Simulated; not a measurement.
# BO (sextet): one geometry, many settings, part 2 of 2

Gaussian basis; the settings change from run to run. Earlier steps stand in the parts before.

## Step 6: NEVPT4(SD)(7,7)/cc-pVDZ

in.yaml reads:

```yaml
crystal:
  periodic: [false, false, false]
  atoms:
    - {symbol: B, position_ang: [0.000000, 0.000000, 0.000000]}
    - {symbol: O, position_ang: [0.000000, 0.000000, 1.403204]}
basis:
  gaussian: {orbitals: cc-pVDZ}
magnetization: {spin_polarized: false, initial_magnetization: 5}
correlation: {method: fic_nevpt4_sd, electrons: outside_noble_gas, active_space: {window: {electrons: 7, orbitals: 7}, states: [{multiplicity: 6, weights: [0.5, 1]}], root: 0}}
scf: {lower_state_search: off}
```

Started as:

```console
$ dft run in.yaml --threads 1 --pin off --events-out ev --progress --plain --max-ram 2393MiB
```

Output:

```text
Functional definition: HF
  name "HF"
  cite "Fock, Z. Phys. 61, 126 (1930) doi:10.1007/BF01340294"
  parent pbe
  exchange = exact_x
  correlation = 0
these checks for a lower state are left out or cut short: stability, starts, cluster_reference, orbital_swaps, neighbouring_geometries, increment
464 factors; integrals over basis functions are off by at most 1.7e-7 eV
mean field evaluation 1: about -2694.7504 eV, gradient 2.8e1 eV
mean field evaluation 2: about -2694.7535 eV, gradient 2.8e1 eV
mean field evaluation 4: about -2699.1216 eV, gradient 2.5e0 eV
mean field evaluation 8: about -2699.1619 eV, gradient 1.1e-1 eV
mean field -2699.16194705 eV, -99.1923719964 hartree, gradient 1.1e-6 eV, S^2 8.750000; 0 other end points of the search recorded, 0 dependent functions left out
reference -2699.16194705 eV, -99.1923719964 hartree; 9, 4 occupied and 19, 24 virtual orbitals, 464 factors
state -2699.12507812 eV, -99.1910170883 hartree
state -2697.00378847 eV, -99.1130611314 hartree
state -2699.12507812 eV, -99.1910170883 hartree; corrected -2703.27112935 eV, -99.3433816607 hartree
state -2697.00378847 eV, -99.1130611314 hartree; corrected -2700.78425072 eV, -99.2519905566 hartree
Total energy: -2703.27112935 eV, -99.3433816607 hartree
Checks for a lower state left out: stability, starts, cluster_reference, orbital_swaps, neighbouring_geometries, increment
```

It took 1 s on 1 thread of Arm Neoverse V2, shared host.

From the report: 20 determinants; active occupations (of the averaged states) 1.66, 1.33, 1.00, 1.00, 1.00, 1.00, 0.01.

## Step 7: CCSDT/cc-pVDZ

in.yaml reads:

```yaml
crystal:
  periodic: [false, false, false]
  atoms:
    - {symbol: B, position_ang: [0.000000, 0.000000, 0.000000]}
    - {symbol: O, position_ang: [0.000000, 0.000000, 1.403204]}
basis:
  gaussian: {orbitals: cc-pVDZ, point_charges: [{charge: -0.50, position_ang: [3.259, 0.116, -0.042]}]}
magnetization: {spin_polarized: false, initial_magnetization: 5}
hamiltonian: {xc: {name: r2SCAN}}
correlation: {method: ccsdt, electrons: outside_noble_gas}
output: {forces: true}
```

The command is unchanged.

Output:

```text
Functional definition: r2SCAN
  name "r2SCAN"
  cite "Furness, Kaplan, Ning, Perdew & Sun, J. Phys. Chem. Lett. 11, 8208 (2020) doi:10.1021/acs.jpclett.0c02405"
  cite "Furness, Kaplan, Ning, Perdew & Sun, J. Phys. Chem. Lett. 11, 9248 (2020) doi:10.1021/acs.jpclett.0c03077"
  parent r2scan
  parameter k0 = 0.174
  parameter k1 = 0.065
  parameter a1 = 4.9479
  exchange = r2scan_x(k0 = k0, k1 = k1, a1 = a1)
  correlation = r2scan_c
464 factors; integrals over basis functions are off by at most 1.7e-7 eV
mean field evaluation 1: about -2707.3778 eV, gradient 1.6e1 eV
mean field evaluation 2: about -2707.3765 eV, gradient 1.6e1 eV
mean field evaluation 4: about -2708.4337 eV, gradient 8.9e-1 eV
mean field evaluation 8: about -2708.4365 eV, gradient 5.9e-3 eV
mean field evaluation 16: about -2708.4365 eV, gradient 4.9e-7 eV
mean field -2708.43648134 eV, -99.5332048450 hartree, gradient 5.2e-7 eV, S^2 8.750000; 0 other end points of the search recorded, 0 dependent functions left out
mean field evaluation 32: about -2699.2425 eV, gradient 2.8e-1 eV
2 core orbitals not correlated: weight in the atoms' cores, before any rotation towards them, 1.000 or more for the frozen orbitals, at most 0.000 for the correlated occupied ones
reference -2698.97725165 eV, -99.1855845656 hartree; 7, 2 occupied and 19, 24 virtual orbitals, 464 factors
second order -3.44267841 eV of doubles, -0.17762228 eV of singles
cycle   1  -4.05080787 eV  change   -4.3e-1 eV  update   3.9e-2
cycle   2  -4.22001004 eV  change   -1.7e-1 eV  update   1.5e-2
cycle   3  -4.24069724 eV  change   -2.1e-2 eV  update   6.6e-3
cycle   4  -4.24383506 eV  change   -3.1e-3 eV  update   3.6e-3
cycle   5  -4.24512478 eV  change   -1.3e-3 eV  update   1.6e-3
cycle   6  -4.24578389 eV  change   -6.6e-4 eV  update   9.2e-4
cycle   7  -4.24606575 eV  change   -2.8e-4 eV  update   4.7e-4
cycle   8  -4.24596761 eV  change    9.8e-5 eV  update   2.2e-4
cycle   9  -4.24591103 eV  change    5.7e-5 eV  update   9.0e-5
cycle  10  -4.24594452 eV  change   -3.3e-5 eV  update   3.9e-5
cycle  11  -4.24595870 eV  change   -1.4e-5 eV  update   1.6e-5
cycle  12  -4.24595078 eV  change    7.9e-6 eV  update   6.1e-6
cycle  13  -4.24594756 eV  change    3.2e-6 eV  update   3.6e-6
cycle  14  -4.24594408 eV  change    3.5e-6 eV  update   2.7e-6
cycle  15  -4.24594444 eV  change   -3.6e-7 eV  update   1.9e-6
cycle  16  -4.24594515 eV  change   -7.1e-7 eV  update   9.2e-7
the calculation of the forces begins
Total energy: -2703.22319680 eV, -99.3416201720 hartree
Atom 0 at     0.000000     0.000000     0.000000 Å, force    -0.399622    -0.014224    -9.575303 eV/Å
Atom 1 at     0.000000     0.000000     1.403204 Å, force     0.327342     0.011651     9.435293 eV/Å
Dipole moment:     0.073495     0.002616     0.683708 e Å
```

It took 12 s on 1 thread of Arm Neoverse V2, shared host.

From the report: correlation -4.2459 eV; T1 0.013; largest double amplitude 0.06. The orbitals are Kohn-Sham ones, so correlation energy and T1 don't compare with those on Hartree-Fock orbitals.

## Step 8: CCSDT on UHF/cc-pVDZ

in.yaml reads:

```yaml
crystal:
  periodic: [false, false, false]
  atoms:
    - {symbol: B, position_ang: [0.000000, 0.000000, 0.000000]}
    - {symbol: O, position_ang: [0.000000, 0.000000, 1.403204]}
basis:
  gaussian: {orbitals: cc-pVDZ}
magnetization: {spin_polarized: true, initial_magnetization: 5}
correlation: {method: ccsdt, electrons: outside_noble_gas}
accuracy: high
```

Launched as before.

Output:

```text
Functional definition: HF
  name "HF"
  cite "Fock, Z. Phys. 61, 126 (1930) doi:10.1007/BF01340294"
  parent pbe
  exchange = exact_x
  correlation = 0
515 factors; integrals over basis functions are off by at most 3.1e-9 eV
mean field evaluation 1: about -2693.5652 eV, gradient 2.4e1 eV
mean field evaluation 2: about -2693.5686 eV, gradient 2.4e1 eV
mean field evaluation 4: about -2699.0478 eV, gradient 4.4e0 eV
mean field evaluation 8: about -2699.3361 eV, gradient 8.3e-2 eV
mean field evaluation 16: about -2698.2822 eV, gradient 1.1e1 eV
mean field evaluation 32: about -2696.8603 eV, gradient 2.1e0 eV
mean field evaluation 64: about -2696.8973 eV, gradient 4.5e-2 eV
mean field -2699.33619908 eV, -99.1987756406 hartree, gradient 1.1e-8 eV, S^2 8.756989; 3 other end points of the search recorded, 0 dependent functions left out
determinant -2699.33619908 eV, -99.1987756406 hartree, with singles and doubles -2703.28122646 eV, -99.3437527226 hartree
determinant -2696.89729851 eV, -99.1091476978 hartree, with singles and doubles -2700.78990999 eV, -99.2521985309 hartree
2 core orbitals not correlated: weight in the atoms' cores, before any rotation towards them, 1.000 or more for the frozen orbitals, at most 0.000 for the correlated occupied ones
reference -2699.33619908 eV, -99.1987756406 hartree; 7, 2 occupied and 19, 24 virtual orbitals, 515 factors
second order -3.33834049 eV of doubles, -0.00000000 eV of singles
cycle   1  -3.78749646 eV  change   -4.5e-1 eV  update   4.2e-2
cycle   2  -3.97945297 eV  change   -1.9e-1 eV  update   1.7e-2
cycle   3  -4.00108002 eV  change   -2.2e-2 eV  update   7.0e-3
cycle   4  -4.00354852 eV  change   -2.5e-3 eV  update   3.6e-3
cycle   5  -4.00475788 eV  change   -1.2e-3 eV  update   1.6e-3
cycle   6  -4.00548516 eV  change   -7.3e-4 eV  update   9.2e-4
cycle   7  -4.00580863 eV  change   -3.2e-4 eV  update   4.8e-4
cycle   8  -4.00573548 eV  change    7.3e-5 eV  update   2.2e-4
cycle   9  -4.00568751 eV  change    4.8e-5 eV  update   9.3e-5
cycle  10  -4.00571450 eV  change   -2.7e-5 eV  update   4.1e-5
cycle  11  -4.00572594 eV  change   -1.1e-5 eV  update   1.6e-5
cycle  12  -4.00571756 eV  change    8.4e-6 eV  update   5.2e-6
cycle  13  -4.00571418 eV  change    3.4e-6 eV  update   1.8e-6
cycle  14  -4.00571210 eV  change    2.1e-6 eV  update   6.3e-7
cycle  15  -4.00571184 eV  change    2.6e-7 eV  update   2.0e-7
cycle  16  -4.00571174 eV  change    9.9e-8 eV  update   7.8e-8
cycle  17  -4.00571171 eV  change    2.9e-8 eV  update   3.5e-8
cycle  18  -4.00571171 eV  change    1.3e-9 eV  update   1.9e-8
cycle  19  -4.00571170 eV  change    4.4e-9 eV  update   1.3e-8
cycle  20  -4.00571171 eV  change   -4.0e-9 eV  update   1.3e-8
cycle  21  -4.00571171 eV  change    2.0e-9 eV  update   7.1e-9
cycle  22  -4.00571170 eV  change    5.9e-9 eV  update   4.1e-9
cycle  23  -4.00571170 eV  change    2.4e-9 eV  update   2.0e-9
cycle  24  -4.00571170 eV  change   7.2e-11 eV  update   1.0e-9
Total energy: -2703.34191078 eV, -99.3459828303 hartree
```

Wall time 2.4 s (1 thread of Arm Neoverse V2, shared host).

From the report: ⟨S²⟩ of the determinant 8.757 (pure sextet: 8.75); correlation -4.0057 eV; T1 0.008; largest double amplitude 0.06.

## Step 9: MRCISD+Q(7,8)/cc-pVDZ

in.yaml reads:

```yaml
crystal:
  periodic: [false, false, false]
  atoms:
    - {symbol: B, position_ang: [0.000000, 0.000000, 0.000000]}
    - {symbol: O, position_ang: [0.000000, 0.000000, 1.403204]}
basis:
  gaussian: {orbitals: cc-pVDZ}
magnetization: {spin_polarized: false, initial_magnetization: 5}
correlation: {method: fic_mrcisd_q, electrons: valence, active_space: {window: {electrons: 7, orbitals: 8}}}
```

The command is unchanged.

Output:

```text
Functional definition: HF
  name "HF"
  cite "Fock, Z. Phys. 61, 126 (1930) doi:10.1007/BF01340294"
  parent pbe
  exchange = exact_x
  correlation = 0
262 factors; integrals over basis functions are off by at most 6.7e-4 eV
mean field evaluation 1: about -2694.7504 eV, gradient 2.8e1 eV
mean field evaluation 2: about -2694.7534 eV, gradient 2.8e1 eV
mean field evaluation 4: about -2699.1216 eV, gradient 2.5e0 eV
mean field evaluation 8: about -2699.1618 eV, gradient 1.1e-1 eV
mean field evaluation 16: about -2696.7401 eV, gradient 7.1e-5 eV
mean field -2699.16190262 eV, -99.1923703635 hartree, gradient 1.1e-6 eV, S^2 8.750000; 3 other end points of the search recorded, 0 dependent functions left out
reference -2699.16190262 eV, -99.1923703635 hartree; 9, 4 occupied and 19, 24 virtual orbitals, 262 factors
state -2699.81665316 eV, -99.2164320022 hartree
contracted CI cycle   1: correlation 0.00000000 eV, 0.0000000000 hartree, residual 1.94e1 eV
contracted CI cycle   2: correlation -3.28429845 eV, -0.1206957419 hartree, residual 2.94e0 eV
contracted CI cycle   3: correlation -3.38827085 eV, -0.1245166571 hartree, residual 6.64e-1 eV
contracted CI cycle   4: correlation -3.39357274 eV, -0.1247114979 hartree, residual 1.67e-1 eV
contracted CI cycle   5: correlation -3.39391587 eV, -0.1247241076 hartree, residual 4.62e-2 eV
contracted CI cycle   6: correlation -3.39394418 eV, -0.1247251482 hartree, residual 1.37e-2 eV
contracted CI cycle   7: correlation -3.39394705 eV, -0.1247252534 hartree, residual 4.94e-3 eV
contracted CI cycle   8: correlation -3.39394746 eV, -0.1247252687 hartree, residual 2.12e-3 eV
contracted CI cycle   9: correlation -3.39394753 eV, -0.1247252712 hartree, residual 8.19e-4 eV
state -2699.81665316 eV, -99.2164320022 hartree; corrected -2703.34450864 eV, -99.3460782998 hartree
Total energy: -2703.34450864 eV, -99.3460782998 hartree
```

Run time: 1.9 s. Hardware: 1 thread of Arm Neoverse V2, shared host.

From the report: 110 determinants; active occupations 1.99, 1.00, 1.00, 1.00, 1.00, 1.00, 0.01, 0.00.

## Step 10: BCCD(T) on UHF/def2-SVP

in.yaml reads:

```yaml
crystal:
  periodic: [false, false, false]
  atoms:
    - {symbol: B, position_ang: [0.000000, 0.000000, 0.000000]}
    - {symbol: O, position_ang: [0.000000, 0.000000, 1.403204]}
basis:
  gaussian: {orbitals: def2-SVP}
magnetization: {spin_polarized: true, initial_magnetization: 5}
correlation: {method: bccd_t, electrons: valence, diis_vectors: 1}
scf: {lower_state_search: full}
output: {forces: true}
```

Same command.

Output:

```text
Functional definition: HF
  name "HF"
  cite "Fock, Z. Phys. 61, 126 (1930) doi:10.1007/BF01340294"
  parent pbe
  exchange = exact_x
  correlation = 0
274 factors; integrals over basis functions are off by at most 1.2e-3 eV
mean field evaluation 1: about -2691.3043 eV, gradient 2.4e1 eV
mean field evaluation 2: about -2691.3082 eV, gradient 2.4e1 eV
mean field evaluation 4: about -2696.6728 eV, gradient 4.1e0 eV
mean field evaluation 8: about -2696.9230 eV, gradient 7.7e-2 eV
mean field evaluation 16: about -2696.9007 eV, gradient 1.3e0 eV
mean field evaluation 32: about -2694.5322 eV, gradient 5.3e-2 eV
mean field evaluation 64: about -2696.9266 eV, gradient 4.5e-1 eV
mean field evaluation 96: about -2647.7680 eV, gradient 8.4e1 eV
mean field evaluation 128: about -2694.4091 eV, gradient 2.9e0 eV
mean field evaluation 160: about -2694.5271 eV, gradient 3.8e-2 eV
mean field -2696.92304863 eV, -99.1100939970 hartree, gradient 2.6e-6 eV, S^2 8.757388; 8 other end points of the search recorded, 0 dependent functions left out
determinant -2696.92304863 eV, -99.1100939970 hartree, with singles and doubles -2700.84021135 eV, -99.2540470720 hartree
determinant -2694.53217803 eV, -99.0222311229 hartree, with singles and doubles -2698.40531546 eV, -99.1645662982 hartree
2 core orbitals not correlated: weight in the atoms' cores, before any rotation towards them, 1.000 or more for the frozen orbitals, at most 0.000 for the correlated occupied ones
reference -2696.92304863 eV, -99.1100939970 hartree; 7, 2 occupied and 19, 24 virtual orbitals, 274 factors
second order -3.32221176 eV of doubles, -0.00000000 eV of singles
cycle   1  -3.91486307 eV  change    2.3e-3 eV  update   2.1e-3
cycle   2  -3.91431438 eV  change    5.5e-4 eV  update   3.3e-4
cycle   3  -3.91434711 eV  change   -3.3e-5 eV  update   1.7e-4
cycle   4  -3.91438087 eV  change   -3.4e-5 eV  update   1.1e-4
cycle   5  -3.91442935 eV  change   -4.8e-5 eV  update   4.1e-5
cycle   6  -3.91443162 eV  change   -2.3e-6 eV  update   1.3e-5
cycle   7  -3.91443652 eV  change   -4.9e-6 eV  update   6.1e-6
cycle   8  -3.91443646 eV  change    6.3e-8 eV  update   2.7e-6
cycle   9  -3.91443656 eV  change   -9.9e-8 eV  update   1.2e-6
cycle  10  -3.91443604 eV  change    5.2e-7 eV  update   7.1e-7
perturbative correction -0.05372142 eV, -0.0019742257 hartree
the calculation of the forces begins
Total energy: -2700.89120608 eV, -99.2559210937 hartree
Atom 0 at     0.000000     0.000000     0.000000 Å, force     0.000000    -0.000000    -9.126801 eV/Å
Atom 1 at     0.000000     0.000000     1.403204 Å, force    -0.000000     0.000000     9.126801 eV/Å
Dipole moment:    -0.000000     0.000000     0.698758 e Å
```

Run time: 1.2 s. Hardware: 1 thread of Arm Neoverse V2, shared host.

From the report: ⟨S²⟩ of the determinant 8.757 (pure sextet: 8.75); correlation -3.9682 eV; largest double amplitude 0.06.

## Step 11: All runs side by side

Where basis and cores are those of an earlier UCCSDT(Q)/cc-pVDZ run (-2703.3438 eV), and the records show the same count of frozen orbitals and kind of state, the miss against it is given; a blank cell means that this couldn't be shown. † marks a result that the program doubts.

```csv
level,correlated,functions,energy (eV),from UCCSDT(Q) (meV),time
"CCSD/6-31G (beside a point charge, on B3LYP orbitals)",outside noble gas,18,-2700.1437,,0.39 s
CCSDT(Q)/B on UHF/cc-pVDZ,outside noble gas,28,-2703.3438,0.0,3.2 s
"MRCISD+Q(relaxed)(7,6)/cc-pVDZ †",valence,28,-2703.3451,,0.72 s
"MRCISD+Q(5,8)/cc-pVDZ (excited root 3 of an average)",valence,28,-2693.0195,,6 s
"NEVPT4(SD)(7,7)/cc-pVDZ (lowest root of an average)",outside noble gas,28,-2703.2711,,1 s
"CCSDT/cc-pVDZ (beside a point charge, on r2SCAN orbitals)",outside noble gas,28,-2703.2232,,12 s
CCSDT on UHF/cc-pVDZ,outside noble gas,28,-2703.3419,1.9,2.4 s
"MRCISD+Q(7,8)/cc-pVDZ",valence,28,-2703.3445,,1.9 s
BCCD(T) on UHF/def2-SVP,valence,28,-2700.8912,,1.2 s
```

## Step 12: Results

What follows sums up all 2 parts.

```
quantity                                                            value
    runs                                                                9
quickest    CCSD/6-31G (beside a point charge, on B3LYP orbitals), 0.39 s
 slowest  CCSDT/cc-pVDZ (beside a point charge, on r2SCAN orbitals), 12 s
```

Total energies in different bases, with other cores or another treatment of relativity can't be set against each other. CCSDT/cc-pVDZ (beside a point charge, on r2SCAN orbitals) took 30 times as long as CCSD/6-31G (beside a point charge, on B3LYP orbitals); the jobs differ in more than the method. Among the correlated runs with a miss given, it spans -0 to +2 meV.
